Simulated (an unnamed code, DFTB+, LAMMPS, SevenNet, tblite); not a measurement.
# Diamond-structure Si, vacancy formation energy

Reference value: 3.6 eV (measured, not corrected to a static lattice, monovacancy; as tabulated in Garrity and Choudhary (2023), arXiv:2112.11585).

```
level (code)                     value (eV)  difference (eV)
-------------------------------  ----------  ---------------
Tersoff Si.tersoff (LAMMPS)            2.81            -0.79
Tersoff Si.tersoff.mod (LAMMPS)        2.82            -0.78
DFTB cp2k-nonscc (DFTB+)               3.91            +0.31
GFN1-xTB (tblite)                      2.12            -1.48
SevenNet-l3i5                          2.19            -1.41
PBE (unnamed code)                           3.63           +0.030
r²SCAN (unnamed code)                        4.08            +0.48
```

Once the reference is moved by up to 0.20 eV (a margin picked here for doubts on the reference and the settings, and for temperature and zero-point motion) and values within 0.033 eV count as equal, the nearest can be PBE (+0.030 eV) or DFTB cp2k-nonscc (+0.31 eV). Farthest off among them: GFN1-xTB (-1.48 eV) and SevenNet-l3i5 (-1.41 eV), too close to rank, since GFN1-xTB was sampled only at the zone centre of a 64-site cell, which can shift a vacancy energy by more than their gap.

Sites in the supercell: Tersoff Si.tersoff 216, Tersoff Si.tersoff.mod 216, DFTB cp2k-nonscc 64, GFN1-xTB 64, SevenNet-l3i5 64, PBE 64, r²SCAN 64. DFTB cp2k-nonscc: this tight-binding set is not self-consistent in the charges. GFN1-xTB: the method was fitted mainly to molecules. GFN1-xTB: the run uses a supercell at the zone centre in place of a k mesh. PBE, r²SCAN: the vacancy kept its tetrahedral symmetry, so the Jahn–Teller distortion that would lower its energy is missing, and the cell size is not converged; a close match with the reference can be partly luck. Each level is taken at its own relaxed cell. The unnamed code's density-functional and Hartree–Fock values are scalar-relativistic unless marked +SOC, with PAW data made under PBE.

Empirical potentials (Tersoff Si.tersoff, Tersoff Si.tersoff.mod) are fitted to chosen data: where that held the value shown, agreement is built in, and what lay outside the fit can be far off. Machine-learned potentials (SevenNet-l3i5) are trained on DFT data: a perfect crystal inside that data is no test of them, but a vacancy in it can be. SevenNet-l3i5 learnt from PBE and PBE+U data, so its value is best set against the PBE row.

Differences are worked out from the printed values.

The unnamed code is a program for electronic structure.
